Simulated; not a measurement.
**CH₂Si (triplet): the correlation ladder, def2-QZVPP**

How much of the correlation energy of CH₂Si (triplet) does each wave-function method recover here?

Method: def2-QZVPP, core rule «outside noble gas», up to 6 orbitals frozen; program: unnamed code, Gaussian basis.

To be run: UHF; ROHF; CCSD(T) on UHF.

2 further runs of the same task are left out: 2 set aside as unsound or not needed.

### Step 1. The system

The geometry is a PBE0/def2-TZVP stationary point (not a proven minimum).

4 atoms, charge 0, spin multiplicity 3.

Atoms are counted from 1 here; the program's logs count them from 0.

Bond lengths: Si1–C2 1.820 Å, Si1–H3 1.492 Å, Si1–H4 1.492 Å. Angles: C2–Si1–H3 125.7°, C2–Si1–H4 125.7°, H3–Si1–H4 108.7°.

Coordinates:

```xyz
4
charge 0, multiplicity 3
Si    0.00000    0.00000    0.47751
C     0.00000    0.00000   -1.34275
H     0.00000    1.21249    1.34748
H     0.00000   -1.21249    1.34748
```

In the tables R marks a restricted open-shell determinant and U an unrestricted one; energies count from the table's Hartree-Fock row.

### Step 2. UHF

File in.yaml:

```yaml
crystal:
  periodic: [false, false, false]
  atoms:
    - {symbol: Si, position_ang: [0.000000, 0.000000, 0.477506]}
    - {symbol: C, position_ang: [0.000000, 0.000000, -1.342750]}
    - {symbol: H, position_ang: [0.000000, 1.212489, 1.347482]}
    - {symbol: H, position_ang: [0.000000, -1.212489, 1.347482]}
basis:
  gaussian: {orbitals: "def2-QZVPP.json"}
magnetization: {spin_polarized: true, initial_magnetization: 2}
hamiltonian: {xc: hf}
output: {orbitals: {seedname: orbitals}}
```

Command:

```console
> dft run in.yaml --threads 1 --pin off --events-out ev --progress --plain --max-ram 2393MiB
```

Standard output:

```text
Functional definition: HF
  name "HF"
  cite "Fock, Z. Phys. 61, 126 (1930) doi:10.1007/BF01340294"
  parent pbe
  exchange = exact_x
  correlation = 0
762 factors; their error is unknown
mean field evaluation 1: about -8918.4330 eV, gradient 1.2e1 eV
mean field evaluation 2: about -8919.5472 eV, gradient 4.9e0 eV
mean field evaluation 4: about -8919.8199 eV, gradient 5.7e-1 eV
mean field evaluation 8: about -8919.8377 eV, gradient 1.3e-1 eV
mean field evaluation 16: about -8918.4629 eV, gradient 1.2e1 eV
mean field evaluation 32: about -8919.8694 eV, gradient 1.0e-5 eV
mean field evaluation 64: about -8918.3660 eV, gradient 6.5e0 eV
mean field evaluation 96: about -8919.8680 eV, gradient 8.2e-2 eV
mean field evaluation 128: about -8916.6152 eV, gradient 1.4e0 eV
mean field evaluation 160: about -8919.6563 eV, gradient 2.0e0 eV
mean field -8920.28080398 eV, -327.8142731627 hartree, gradient 1.6e-6 eV, S^2 2.679146; 5 other end points of the search recorded, 0 dependent functions left out
reference -8920.28080398 eV, -327.8142731627 hartree; 12, 10 occupied and 175, 177 virtual orbitals, 762 factors
Total energy: -8920.28080398 eV, -327.8142731627 hartree
```

Wall time 20 s (1 thread of Arm Neoverse V1, shared host); peak memory 0.35 GiB.

From the report: ⟨S²⟩ of the determinant 2.679 (pure triplet: 2.00). The determinant is far from a pure spin state, so its energy mixes those of several spin states (harmless only where they are near-degenerate, as at dissociation).

### Step 3. ROHF

in.yaml: that of step 2 with these lines changed.

```diff
@@ -9,3 +9,3 @@
   gaussian: {orbitals: "def2-QZVPP.json"}
-magnetization: {spin_polarized: true, initial_magnetization: 2}
+magnetization: {spin_polarized: false, initial_magnetization: 2}
 hamiltonian: {xc: hf}
```

The command is unchanged.

Standard output:

```text
Functional definition: HF
  name "HF"
  cite "Fock, Z. Phys. 61, 126 (1930) doi:10.1007/BF01340294"
  parent pbe
  exchange = exact_x
  correlation = 0
762 factors; their error is unknown
mean field evaluation 1: about -8918.4497 eV, gradient 1.4e1 eV
mean field evaluation 2: about -8919.4640 eV, gradient 6.2e0 eV
mean field evaluation 4: about -8919.7084 eV, gradient 4.3e-1 eV
mean field evaluation 8: about -8919.7122 eV, gradient 1.9e-1 eV
mean field evaluation 16: about -8918.4796 eV, gradient 1.4e1 eV
mean field evaluation 32: about -8919.7303 eV, gradient 3.1e-1 eV
mean field evaluation 64: about -8919.3404 eV, gradient 1.0e0 eV
mean field -8919.74330026 eV, -327.7945202654 hartree, gradient 2.7e-5 eV, S^2 2.000000; 5 other end points of the search recorded, 0 dependent functions left out
reference -8919.74330026 eV, -327.7945202654 hartree; 12, 10 occupied and 175, 177 virtual orbitals, 762 factors
Total energy: -8919.74330026 eV, -327.7945202654 hartree
```

It took 11 s on 1 thread of Arm Neoverse V1, shared host; peak memory 0.34 GiB.

### Step 4. CCSD(T) on UHF

in.yaml: that of step 3 with these lines changed.

```diff
@@ -9,4 +9,3 @@
   gaussian: {orbitals: "def2-QZVPP.json"}
-magnetization: {spin_polarized: false, initial_magnetization: 2}
-hamiltonian: {xc: hf}
-output: {orbitals: {seedname: orbitals}}
+magnetization: {spin_polarized: true, initial_magnetization: 2}
+correlation: {method: ccsd_t, electrons: outside_noble_gas}
```

Command:

```console
> dft run in.yaml --threads 4 --pin off --events-out ev --progress --plain --max-ram 9574MiB
```

Standard output, cut to the lines that bear on the results:

```text
Functional definition: HF
  name "HF"
  cite "Fock, Z. Phys. 61, 126 (1930) doi:10.1007/BF01340294"
  parent pbe
[...]
1102 factors; integrals over basis functions are off by at most 1.1e-3 eV
[...]
mean field -8920.28100354 eV, -327.8142804965 hartree, gradient 3.4e-6 eV, S^2 2.679147; 17 other end points of the search recorded, 0 dependent functions left out
determinant -8920.28100354 eV, -327.8142804965 hartree, with singles and doubles -8926.97248582 eV, -328.0601879345 hartree
determinant -8919.86964744 eV, -327.7991634387 hartree, with singles and doubles -8927.20479312 eV, -328.0687250704 hartree
determinant -8919.86932958 eV, -327.7991517575 hartree, with singles and doubles -8927.21227818 eV, -328.0690001413 hartree
determinant -8919.64820860 eV, -327.7910257114 hartree, with singles and doubles -8927.10075927 eV, -328.0649018971 hartree
[...]
determinant -8920.28100354 eV, -327.8142804965 hartree, with singles and doubles -8926.86319757 eV, -328.0561716654 hartree
determinant -8919.86964744 eV, -327.7991634387 hartree, with singles and doubles -8926.98667404 eV, -328.0607093422 hartree
determinant -8919.86932958 eV, -327.7991517575 hartree, with singles and doubles -8926.98835733 eV, -328.0607712020 hartree
determinant -8919.64820860 eV, -327.7910257114 hartree, with singles and doubles -8926.92004950 eV, -328.0582609354 hartree
6 core orbitals not correlated: weight in the atoms' cores, before any rotation towards them, 1.000 or more for the frozen orbitals, at most 0.000 for the correlated occupied ones
reference -8919.86932958 eV, -327.7991517575 hartree; 6, 4 occupied and 175, 177 virtual orbitals, 1102 factors
second order -6.21804205 eV of doubles, -0.00000000 eV of singles
cycle   1  -7.11902706 eV  change    7.0e-7 eV  update   1.4e-6
perturbative correction -0.32695952 eV, -0.0120155407 hartree
Total energy: -8927.31531616 eV, -328.0727867171 hartree
```

Wall time 3.6 min (4 threads of Arm Neoverse V1, shared host); peak memory 4.5 GiB.

From the report: ⟨S²⟩ of the determinant 2.016 (pure triplet: 2.00); correlation -7.4460 eV; T1 0.021; largest double amplitude 0.04.

### Step 5. All levels against the top one

No level here is safe as a reference; UCCSD(T) serves as a yardstick only. 

Differences are taken before rounding.

```csv
method,energy from the lowest ROHF (kcal/mol),from UCCSD(T) (kcal/mol),time
ROHF,0.00,+174.61,
UMP2,-146.30,+28.32,
UCCSD,-167.07,+7.54,
UCCSD(T),-174.61,0,3.6 min
```

Left out of the table: UHF (another determinant or state than the rows shown).

### Step 6. What came out

```
                    quantity            value
UCCSD(T) from the ROHF energy       -7.5720 eV
          UMP2 from UCCSD(T)  +28.32 kcal/mol
```

What this shows: Coupled cluster took another determinant than the lowest Hartree-Fock one. Warnings: spin contamination; coupled cluster took another determinant than the lowest.
